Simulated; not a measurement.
# LiMg− (triplet): HSE06, B2PLYP over a scan of the distance Li1–Mg2, aug-cc-pVTZ

How well do these functionals follow the top wave-function level for LiMg− (triplet) over a scan of the distance Li1–Mg2?

Computed with an electronic-structure code, Gaussian basis. Level: aug-cc-pVTZ, all electrons in the functionals, frozen cores in the correlation of double hybrids and RPA.

Plan: HSE06, B2PLYP, at 2.359 Å; 2.711 Å; 2.940 Å; 3.158 Å; 3.569 Å; 4.072 Å; 4.667 Å; 5.504 Å; 6.598 Å; 7.916 Å; 9.852 Å.

38 further runs of the same task are left out: 21 for a known fault of the program, 10 that didn't finish, 7 set aside as unsound or not needed.

## (1) The geometry

The geometry derives from a PBE0/def2-TZVPD stationary point (not a proven minimum). One bond is set to the value named and the two fragments are kept rigid.

2 atoms, charge -1, spin multiplicity 3.

Atoms are counted from 1 here; the program's logs count them from 0.

No contacts short enough for the rule that draws bonds.

No dispersion term is added. HSE06 is the plane-wave form.

The geometry shown and the zero of energy belong to the point 2.940 Å. The yardstick, FCI, and other wave-function levels (R restricted, U unrestricted, valence and pair active spaces) come from earlier runs.

## (2) HSE06, 2.359 Å

in.yaml

```yaml
crystal:
  periodic: [false, false, false]
  atoms:
    - {symbol: Li, position_ang: [0.000000, 0.000000, 0.000000]}
    - {symbol: Mg, position_ang: [0.000000, 0.000000, 2.359000]}
basis:
  gaussian: {orbitals: aug-cc-pVTZ}
total_charge: -1
magnetization: {spin_polarized: true, initial_magnetization: 2}
hamiltonian: {xc: {name: HSE06}}
```

Run with:

```bash
$ dft run in.yaml --threads 1 --pin off --events-out ev --progress --plain --max-ram 2393MiB
```

Log:

```text
Functional definition: HSE06
  name "HSE06"
  cite "Heyd, Scuseria & Ernzerhof, J. Chem. Phys. 118, 8207 (2003) doi:10.1063/1.1564060"
  cite "Krukau, Vydrov, Izmaylov & Scuseria, J. Chem. Phys. 125, 224106 (2006) doi:10.1063/1.2404663"
  cite "Heyd & Scuseria, J. Chem. Phys. 120, 7274 (2004) doi:10.1063/1.1668634"
  cite "Ernzerhof & Perdew, J. Chem. Phys. 109, 3313 (1998) doi:10.1063/1.476928"
  cite "Perdew, Burke & Ernzerhof, Phys. Rev. Lett. 77, 3865 (1996) doi:10.1103/PhysRevLett.77.3865"
  parent pbe
  parameter a = 0.25
  parameter omega = 0.11/bohr
  # The whole range is PBE's own exchange, as in plane waves. The composition of these papers is wPBEh.
  exchange = pbe_x - a*pbe_x_sr(omega) + a*exact_x_sr(omega)
  correlation = pbe_c
513 factors; their error is unknown
69 factors; integrals over basis functions are off by at most 3.6e-5 eV
mean field evaluation 1: about -5642.4695 eV, gradient 7.5e0 eV
mean field evaluation 2: about -5641.5652 eV, gradient 1.1e1 eV
mean field evaluation 4: about -5644.5982 eV, gradient 1.1e0 eV
mean field evaluation 8: about -5644.6230 eV, gradient 4.9e-2 eV
mean field evaluation 16: about -5644.6469 eV, gradient 2.4e-4 eV
mean field evaluation 32: about -5644.3967 eV, gradient 6.5e-4 eV
mean field evaluation 64: about -5644.3967 eV, gradient 9.3e-3 eV
mean field evaluation 96: about -5643.6568 eV, gradient 2.7e0 eV
mean field evaluation 128: about -5643.6874 eV, gradient 1.6e0 eV
mean field -5644.64690979 eV, -207.4369478556 hartree, gradient 7.6e-6 eV, S^2 2.013744; 12 other end points of the search recorded, 0 dependent functions left out
reference -5644.64695179 eV, -207.4369493990 hartree; 9, 7 occupied and 87, 89 virtual orbitals, 513 factors
Total energy: -5644.64695179 eV, -207.4369493990 hartree
```

It took 18 s on 1 thread of Arm Neoverse V2, shared host.

From the report: ⟨S²⟩ of the determinant 2.014 (pure triplet: 2.00).

## (3) HSE06, 2.711 Å

in.yaml: that of step 2 with these lines changed.

```diff
@@ -4,3 +4,3 @@
     - {symbol: Li, position_ang: [0.000000, 0.000000, 0.000000]}
-    - {symbol: Mg, position_ang: [0.000000, 0.000000, 2.359000]}
+    - {symbol: Mg, position_ang: [0.000000, 0.000000, 2.711000]}
 basis:
```

Launched as before.

Log, cut to the lines that bear on the results:

```text
Functional definition: HSE06
  name "HSE06"
  cite "Heyd, Scuseria & Ernzerhof, J. Chem. Phys. 118, 8207 (2003) doi:10.1063/1.1564060"
  cite "Krukau, Vydrov, Izmaylov & Scuseria, J. Chem. Phys. 125, 224106 (2006) doi:10.1063/1.2404663"
  cite "Heyd & Scuseria, J. Chem. Phys. 120, 7274 (2004) doi:10.1063/1.1668634"
  cite "Ernzerhof & Perdew, J. Chem. Phys. 109, 3313 (1998) doi:10.1063/1.476928"
  cite "Perdew, Burke & Ernzerhof, Phys. Rev. Lett. 77, 3865 (1996) doi:10.1103/PhysRevLett.77.3865"
  parent pbe
[...]
  # The whole range is PBE's own exchange, as in plane waves. The composition of these papers is wPBEh.
[...]
513 factors; their error is unknown
69 factors; integrals over basis functions are off by at most 4.5e-5 eV
[...]
mean field -5644.92448648 eV, -207.4471486111 hartree, gradient 8.2e-6 eV, S^2 2.014313; 13 other end points of the search recorded, 0 dependent functions left out
reference -5644.92452933 eV, -207.4471501856 hartree; 9, 7 occupied and 87, 89 virtual orbitals, 513 factors
Total energy: -5644.92452933 eV, -207.4471501856 hartree
```

Wall time 24 s (1 thread of Arm Neoverse V2, shared host).

From the report: ⟨S²⟩ of the determinant 2.014 (pure triplet: 2.00).

## (4) HSE06, 2.940 Å

in.yaml: that of step 3 with these lines changed.

```diff
@@ -4,3 +4,3 @@
     - {symbol: Li, position_ang: [0.000000, 0.000000, 0.000000]}
-    - {symbol: Mg, position_ang: [0.000000, 0.000000, 2.711000]}
+    - {symbol: Mg, position_ang: [0.000000, 0.000000, 2.940100]}
 basis:
```

The command is unchanged.

Log, cut to the lines that bear on the results:

```text
Functional definition: HSE06
  name "HSE06"
  cite "Heyd, Scuseria & Ernzerhof, J. Chem. Phys. 118, 8207 (2003) doi:10.1063/1.1564060"
  cite "Krukau, Vydrov, Izmaylov & Scuseria, J. Chem. Phys. 125, 224106 (2006) doi:10.1063/1.2404663"
  cite "Heyd & Scuseria, J. Chem. Phys. 120, 7274 (2004) doi:10.1063/1.1668634"
  cite "Ernzerhof & Perdew, J. Chem. Phys. 109, 3313 (1998) doi:10.1063/1.476928"
  cite "Perdew, Burke & Ernzerhof, Phys. Rev. Lett. 77, 3865 (1996) doi:10.1103/PhysRevLett.77.3865"
  parent pbe
[...]
  # The whole range is PBE's own exchange, as in plane waves. The composition of these papers is wPBEh.
[...]
513 factors; their error is unknown
69 factors; integrals over basis functions are off by at most 5.2e-5 eV
[...]
mean field -5644.95723511 eV, -207.4483521008 hartree, gradient 2.6e-6 eV, S^2 2.013457; 13 other end points of the search recorded, 0 dependent functions left out
reference -5644.95727860 eV, -207.4483536991 hartree; 9, 7 occupied and 87, 89 virtual orbitals, 513 factors
Total energy: -5644.95727860 eV, -207.4483536991 hartree
```

Run time: 20 s. Hardware: 1 thread of Arm Neoverse V2, shared host.

From the report: ⟨S²⟩ of the determinant 2.013 (pure triplet: 2.00).

## (5) HSE06, 3.158 Å

in.yaml: that of step 4 with these lines changed.

```diff
@@ -4,3 +4,3 @@
     - {symbol: Li, position_ang: [0.000000, 0.000000, 0.000000]}
-    - {symbol: Mg, position_ang: [0.000000, 0.000000, 2.940100]}
+    - {symbol: Mg, position_ang: [0.000000, 0.000000, 3.158000]}
 basis:
```

The command is unchanged.

Log, cut to the lines that bear on the results:

```text
Functional definition: HSE06
  name "HSE06"
  cite "Heyd, Scuseria & Ernzerhof, J. Chem. Phys. 118, 8207 (2003) doi:10.1063/1.1564060"
  cite "Krukau, Vydrov, Izmaylov & Scuseria, J. Chem. Phys. 125, 224106 (2006) doi:10.1063/1.2404663"
  cite "Heyd & Scuseria, J. Chem. Phys. 120, 7274 (2004) doi:10.1063/1.1668634"
  cite "Ernzerhof & Perdew, J. Chem. Phys. 109, 3313 (1998) doi:10.1063/1.476928"
  cite "Perdew, Burke & Ernzerhof, Phys. Rev. Lett. 77, 3865 (1996) doi:10.1103/PhysRevLett.77.3865"
  parent pbe
[...]
  # The whole range is PBE's own exchange, as in plane waves. The composition of these papers is wPBEh.
[...]
513 factors; their error is unknown
69 factors; integrals over basis functions are off by at most 5.8e-5 eV
[...]
mean field -5644.93587608 eV, -207.4475671710 hartree, gradient 8.9e-6 eV, S^2 2.011873; 13 other end points of the search recorded, 0 dependent functions left out
reference -5644.93592023 eV, -207.4475687934 hartree; 9, 7 occupied and 87, 89 virtual orbitals, 513 factors
Total energy: -5644.93592023 eV, -207.4475687934 hartree
```

Wall time 26 s (1 thread of Arm Neoverse V2, shared host).

From the report: ⟨S²⟩ of the determinant 2.012 (pure triplet: 2.00).

From 2.940 Å: +0.021 eV.

## (6) HSE06, 3.569 Å

in.yaml: that of step 5 with these lines changed.

```diff
@@ -4,3 +4,3 @@
     - {symbol: Li, position_ang: [0.000000, 0.000000, 0.000000]}
-    - {symbol: Mg, position_ang: [0.000000, 0.000000, 3.158000]}
+    - {symbol: Mg, position_ang: [0.000000, 0.000000, 3.569000]}
 basis:
```

Launched as before.

Log, cut to the lines that bear on the results:

```text
Functional definition: HSE06
  name "HSE06"
  cite "Heyd, Scuseria & Ernzerhof, J. Chem. Phys. 118, 8207 (2003) doi:10.1063/1.1564060"
  cite "Krukau, Vydrov, Izmaylov & Scuseria, J. Chem. Phys. 125, 224106 (2006) doi:10.1063/1.2404663"
  cite "Heyd & Scuseria, J. Chem. Phys. 120, 7274 (2004) doi:10.1063/1.1668634"
  cite "Ernzerhof & Perdew, J. Chem. Phys. 109, 3313 (1998) doi:10.1063/1.476928"
  cite "Perdew, Burke & Ernzerhof, Phys. Rev. Lett. 77, 3865 (1996) doi:10.1103/PhysRevLett.77.3865"
  parent pbe
[...]
  # The whole range is PBE's own exchange, as in plane waves. The composition of these papers is wPBEh.
[...]
513 factors; their error is unknown
69 factors; integrals over basis functions are off by at most 6.9e-5 eV
[...]
mean field -5644.88576977 eV, -207.4457257981 hartree, gradient 4.9e-6 eV, S^2 2.009615; 9 other end points of the search recorded, 0 dependent functions left out
reference -5644.88580715 eV, -207.4457271718 hartree; 9, 7 occupied and 87, 89 virtual orbitals, 513 factors
Total energy: -5644.88580715 eV, -207.4457271718 hartree
```

Run time: 20 s. Hardware: 1 thread of Arm Neoverse V2, shared host.

From the report: ⟨S²⟩ of the determinant 2.010 (pure triplet: 2.00).

From 2.940 Å: +0.071 eV.

## (7) HSE06, 4.072 Å

in.yaml: that of step 6 with these lines changed.

```diff
@@ -4,3 +4,3 @@
     - {symbol: Li, position_ang: [0.000000, 0.000000, 0.000000]}
-    - {symbol: Mg, position_ang: [0.000000, 0.000000, 3.569000]}
+    - {symbol: Mg, position_ang: [0.000000, 0.000000, 4.072000]}
 basis:
```

The command is unchanged.

Log, cut to the lines that bear on the results:

```text
Functional definition: HSE06
  name "HSE06"
  cite "Heyd, Scuseria & Ernzerhof, J. Chem. Phys. 118, 8207 (2003) doi:10.1063/1.1564060"
  cite "Krukau, Vydrov, Izmaylov & Scuseria, J. Chem. Phys. 125, 224106 (2006) doi:10.1063/1.2404663"
  cite "Heyd & Scuseria, J. Chem. Phys. 120, 7274 (2004) doi:10.1063/1.1668634"
  cite "Ernzerhof & Perdew, J. Chem. Phys. 109, 3313 (1998) doi:10.1063/1.476928"
  cite "Perdew, Burke & Ernzerhof, Phys. Rev. Lett. 77, 3865 (1996) doi:10.1103/PhysRevLett.77.3865"
  parent pbe
[...]
  # The whole range is PBE's own exchange, as in plane waves. The composition of these papers is wPBEh.
[...]
513 factors; their error is unknown
69 factors; integrals over basis functions are off by at most 8.2e-5 eV
[...]
mean field -5644.79739374 eV, -207.4424780389 hartree, gradient 5.4e-6 eV, S^2 2.008933; 9 other end points of the search recorded, 0 dependent functions left out
reference -5644.79743573 eV, -207.4424795820 hartree; 9, 7 occupied and 87, 89 virtual orbitals, 513 factors
Total energy: -5644.79743573 eV, -207.4424795820 hartree
```

It took 18 s on 1 thread of Arm Neoverse V2, shared host.

From the report: ⟨S²⟩ of the determinant 2.009 (pure triplet: 2.00).

From 2.940 Å: +0.160 eV.

## (8) HSE06, 4.667 Å

in.yaml: that of step 7 with these lines changed.

```diff
@@ -4,3 +4,3 @@
     - {symbol: Li, position_ang: [0.000000, 0.000000, 0.000000]}
-    - {symbol: Mg, position_ang: [0.000000, 0.000000, 4.072000]}
+    - {symbol: Mg, position_ang: [0.000000, 0.000000, 4.667000]}
 basis:
```

Launched as before.

Log, cut to the lines that bear on the results:

```text
Functional definition: HSE06
  name "HSE06"
  cite "Heyd, Scuseria & Ernzerhof, J. Chem. Phys. 118, 8207 (2003) doi:10.1063/1.1564060"
  cite "Krukau, Vydrov, Izmaylov & Scuseria, J. Chem. Phys. 125, 224106 (2006) doi:10.1063/1.2404663"
  cite "Heyd & Scuseria, J. Chem. Phys. 120, 7274 (2004) doi:10.1063/1.1668634"
  cite "Ernzerhof & Perdew, J. Chem. Phys. 109, 3313 (1998) doi:10.1063/1.476928"
  cite "Perdew, Burke & Ernzerhof, Phys. Rev. Lett. 77, 3865 (1996) doi:10.1103/PhysRevLett.77.3865"
  parent pbe
[...]
  # The whole range is PBE's own exchange, as in plane waves. The composition of these papers is wPBEh.
[...]
513 factors; their error is unknown
69 factors; integrals over basis functions are off by at most 9.6e-5 eV
[...]
mean field -5644.70560213 eV, -207.4391047593 hartree, gradient 4.2e-6 eV, S^2 2.006708; 9 other end points of the search recorded, 0 dependent functions left out
reference -5644.70566125 eV, -207.4391069319 hartree; 9, 7 occupied and 87, 89 virtual orbitals, 513 factors
Total energy: -5644.70566125 eV, -207.4391069319 hartree
```

It took 17 s on 1 thread of Arm Neoverse V2, shared host.

From the report: ⟨S²⟩ of the determinant 2.007 (pure triplet: 2.00).

From 2.940 Å: +0.252 eV.

## (9) HSE06, 5.504 Å

in.yaml: that of step 8 with these lines changed.

```diff
@@ -4,3 +4,3 @@
     - {symbol: Li, position_ang: [0.000000, 0.000000, 0.000000]}
-    - {symbol: Mg, position_ang: [0.000000, 0.000000, 4.667000]}
+    - {symbol: Mg, position_ang: [0.000000, 0.000000, 5.504000]}
 basis:
```

The command is unchanged.

Log, cut to the lines that bear on the results:

```text
Functional definition: HSE06
  name "HSE06"
  cite "Heyd, Scuseria & Ernzerhof, J. Chem. Phys. 118, 8207 (2003) doi:10.1063/1.1564060"
  cite "Krukau, Vydrov, Izmaylov & Scuseria, J. Chem. Phys. 125, 224106 (2006) doi:10.1063/1.2404663"
  cite "Heyd & Scuseria, J. Chem. Phys. 120, 7274 (2004) doi:10.1063/1.1668634"
  cite "Ernzerhof & Perdew, J. Chem. Phys. 109, 3313 (1998) doi:10.1063/1.476928"
  cite "Perdew, Burke & Ernzerhof, Phys. Rev. Lett. 77, 3865 (1996) doi:10.1103/PhysRevLett.77.3865"
  parent pbe
[...]
  # The whole range is PBE's own exchange, as in plane waves. The composition of these papers is wPBEh.
[...]
513 factors; their error is unknown
69 factors; integrals over basis functions are off by at most 1.1e-4 eV
[...]
mean field -5644.61939833 eV, -207.4359368282 hartree, gradient 7.2e-6 eV, S^2 2.004098; 13 other end points of the search recorded, 0 dependent functions left out
reference -5644.61945413 eV, -207.4359388788 hartree; 9, 7 occupied and 87, 89 virtual orbitals, 513 factors
Total energy: -5644.61945413 eV, -207.4359388788 hartree
```

Run time: 26 s. Hardware: 1 thread of Arm Neoverse V2, shared host.

From the report: ⟨S²⟩ of the determinant 2.004 (pure triplet: 2.00).

From 2.940 Å: +0.338 eV.

## (10) HSE06, 6.598 Å

in.yaml: that of step 9 with these lines changed.

```diff
@@ -4,3 +4,3 @@
     - {symbol: Li, position_ang: [0.000000, 0.000000, 0.000000]}
-    - {symbol: Mg, position_ang: [0.000000, 0.000000, 5.504000]}
+    - {symbol: Mg, position_ang: [0.000000, 0.000000, 6.598000]}
 basis:
```

Launched as before.

Log, cut to the lines that bear on the results:

```text
Functional definition: HSE06
  name "HSE06"
  cite "Heyd, Scuseria & Ernzerhof, J. Chem. Phys. 118, 8207 (2003) doi:10.1063/1.1564060"
  cite "Krukau, Vydrov, Izmaylov & Scuseria, J. Chem. Phys. 125, 224106 (2006) doi:10.1063/1.2404663"
  cite "Heyd & Scuseria, J. Chem. Phys. 120, 7274 (2004) doi:10.1063/1.1668634"
  cite "Ernzerhof & Perdew, J. Chem. Phys. 109, 3313 (1998) doi:10.1063/1.476928"
  cite "Perdew, Burke & Ernzerhof, Phys. Rev. Lett. 77, 3865 (1996) doi:10.1103/PhysRevLett.77.3865"
  parent pbe
[...]
  # The whole range is PBE's own exchange, as in plane waves. The composition of these papers is wPBEh.
[...]
513 factors; their error is unknown
69 factors; integrals over basis functions are off by at most 1.3e-4 eV
[...]
mean field -5644.56128477 eV, -207.4338011941 hartree, gradient 9.5e-6 eV, S^2 2.002572; 11 other end points of the search recorded, 0 dependent functions left out
reference -5644.56134056 eV, -207.4338032443 hartree; 9, 7 occupied and 87, 89 virtual orbitals, 513 factors
Total energy: -5644.56134056 eV, -207.4338032443 hartree
```

Wall time 28 s (1 thread of Arm Neoverse V2, shared host).

From the report: ⟨S²⟩ of the determinant 2.003 (pure triplet: 2.00).

From 2.940 Å: +0.396 eV.

## (11) HSE06, 7.916 Å

in.yaml: that of step 10 with these lines changed.

```diff
@@ -4,3 +4,3 @@
     - {symbol: Li, position_ang: [0.000000, 0.000000, 0.000000]}
-    - {symbol: Mg, position_ang: [0.000000, 0.000000, 6.598000]}
+    - {symbol: Mg, position_ang: [0.000000, 0.000000, 7.916000]}
 basis:
```

Same command.

Log, cut to the lines that bear on the results:

```text
Functional definition: HSE06
  name "HSE06"
  cite "Heyd, Scuseria & Ernzerhof, J. Chem. Phys. 118, 8207 (2003) doi:10.1063/1.1564060"
  cite "Krukau, Vydrov, Izmaylov & Scuseria, J. Chem. Phys. 125, 224106 (2006) doi:10.1063/1.2404663"
  cite "Heyd & Scuseria, J. Chem. Phys. 120, 7274 (2004) doi:10.1063/1.1668634"
  cite "Ernzerhof & Perdew, J. Chem. Phys. 109, 3313 (1998) doi:10.1063/1.476928"
  cite "Perdew, Burke & Ernzerhof, Phys. Rev. Lett. 77, 3865 (1996) doi:10.1103/PhysRevLett.77.3865"
  parent pbe
[...]
  # The whole range is PBE's own exchange, as in plane waves. The composition of these papers is wPBEh.
[...]
513 factors; their error is unknown
69 factors; integrals over basis functions are off by at most 1.5e-4 eV
[...]
mean field -5644.53858535 eV, -207.4329670060 hartree, gradient 6.2e-6 eV, S^2 2.002044; 15 other end points of the search recorded, 0 dependent functions left out
reference -5644.53864318 eV, -207.4329691312 hartree; 9, 7 occupied and 87, 89 virtual orbitals, 513 factors
Total energy: -5644.53864318 eV, -207.4329691312 hartree
```

It took 31 s on 1 thread of Arm Neoverse V2, shared host.

From the report: ⟨S²⟩ of the determinant 2.002 (pure triplet: 2.00).

From 2.940 Å: +0.419 eV.

## (12) HSE06, 9.852 Å

in.yaml: that of step 11 with these lines changed.

```diff
@@ -4,3 +4,3 @@
     - {symbol: Li, position_ang: [0.000000, 0.000000, 0.000000]}
-    - {symbol: Mg, position_ang: [0.000000, 0.000000, 7.916000]}
+    - {symbol: Mg, position_ang: [0.000000, 0.000000, 9.852000]}
 basis:
```

Same command.

Log, cut to the lines that bear on the results:

```text
Functional definition: HSE06
  name "HSE06"
  cite "Heyd, Scuseria & Ernzerhof, J. Chem. Phys. 118, 8207 (2003) doi:10.1063/1.1564060"
  cite "Krukau, Vydrov, Izmaylov & Scuseria, J. Chem. Phys. 125, 224106 (2006) doi:10.1063/1.2404663"
  cite "Heyd & Scuseria, J. Chem. Phys. 120, 7274 (2004) doi:10.1063/1.1668634"
  cite "Ernzerhof & Perdew, J. Chem. Phys. 109, 3313 (1998) doi:10.1063/1.476928"
  cite "Perdew, Burke & Ernzerhof, Phys. Rev. Lett. 77, 3865 (1996) doi:10.1103/PhysRevLett.77.3865"
  parent pbe
[...]
  # The whole range is PBE's own exchange, as in plane waves. The composition of these papers is wPBEh.
[...]
513 factors; their error is unknown
69 factors; integrals over basis functions are off by at most 1.7e-4 eV
[...]
mean field -5644.54873995 eV, -207.4333401807 hartree, gradient 7.7e-6 eV, S^2 2.001971; 20 other end points of the search recorded, 0 dependent functions left out
reference -5644.54880239 eV, -207.4333424751 hartree; 9, 7 occupied and 87, 89 virtual orbitals, 513 factors
Total energy: -5644.54880239 eV, -207.4333424751 hartree
```

Run time: 42 s. Hardware: 1 thread of Arm Neoverse V2, shared host.

From the report: ⟨S²⟩ of the determinant 2.002 (pure triplet: 2.00).

From 2.940 Å: +0.408 eV.

## (13) B2PLYP, 2.359 Å

in.yaml

```yaml
crystal:
  periodic: [false, false, false]
  atoms:
    - {symbol: Li, position_ang: [0.000000, 0.000000, 0.000000]}
    - {symbol: Mg, position_ang: [0.000000, 0.000000, 2.359000]}
basis:
  gaussian: {orbitals: aug-cc-pVTZ}
total_charge: -1
magnetization: {spin_polarized: true, initial_magnetization: 2}
hamiltonian: {xc: {name: B2PLYP}}
correlation: {electrons: outside_noble_gas}
```

Same command.

Log, cut to the lines that bear on the results:

```text
Functional definition: B2PLYP
  name "B2PLYP"
  cite "Grimme, J. Chem. Phys. 124, 034108 (2006) doi:10.1063/1.2148954"
  cite "Becke, Phys. Rev. A 38, 3098 (1988) doi:10.1103/PhysRevA.38.3098"
  cite "Lee, Yang & Parr, Phys. Rev. B 37, 785 (1988) doi:10.1103/PhysRevB.37.785"
[...]
507 factors; integrals over basis functions are off by at most 1.1e-3 eV
[...]
mean field -5644.00418730 eV, -207.4133282397 hartree, gradient 5.9e-6 eV, S^2 2.023803; 4 other end points of the search recorded, 0 dependent functions left out
6 core orbitals not correlated: weight in the atoms' cores, before any rotation towards them, 1.000 or more for the frozen orbitals, at most 0.000 for the correlated occupied ones
reference -5644.00428260 eV, -207.4133317420 hartree; 3, 1 occupied and 87, 89 virtual orbitals, 507 factors
second order -1.53057562 eV of doubles, -0.00000000 eV of singles
Total energy: -5644.41753802 eV, -207.4285185985 hartree
```

It took 26 s on 1 thread of Arm Neoverse V2, shared host.

From the report: ⟨S²⟩ of the determinant 2.024 (pure triplet: 2.00).

## (14) B2PLYP, 2.711 Å

in.yaml: that of step 13 with these lines changed.

```diff
@@ -4,3 +4,3 @@
     - {symbol: Li, position_ang: [0.000000, 0.000000, 0.000000]}
-    - {symbol: Mg, position_ang: [0.000000, 0.000000, 2.359000]}
+    - {symbol: Mg, position_ang: [0.000000, 0.000000, 2.711000]}
 basis:
```

The command is unchanged.

Log, cut to the lines that bear on the results:

```text
Functional definition: B2PLYP
  name "B2PLYP"
  cite "Grimme, J. Chem. Phys. 124, 034108 (2006) doi:10.1063/1.2148954"
  cite "Becke, Phys. Rev. A 38, 3098 (1988) doi:10.1103/PhysRevA.38.3098"
  cite "Lee, Yang & Parr, Phys. Rev. B 37, 785 (1988) doi:10.1103/PhysRevB.37.785"
[...]
511 factors; integrals over basis functions are off by at most 6.5e-4 eV
[...]
mean field -5644.31589731 eV, -207.4247833715 hartree, gradient 1.4e-6 eV, S^2 2.021115; 17 other end points of the search recorded, 0 dependent functions left out
6 core orbitals not correlated: weight in the atoms' cores, before any rotation towards them, 1.000 or more for the frozen orbitals, at most 0.000 for the correlated occupied ones
reference -5644.31599728 eV, -207.4247870453 hartree; 3, 1 occupied and 87, 89 virtual orbitals, 511 factors
second order -1.34820044 eV of doubles, -0.00000000 eV of singles
Total energy: -5644.68001140 eV, -207.4381643175 hartree
```

Run time: 46 s. Hardware: 1 thread of Arm Neoverse V2, shared host.

From the report: ⟨S²⟩ of the determinant 2.021 (pure triplet: 2.00).

[end of part 1 of 2]
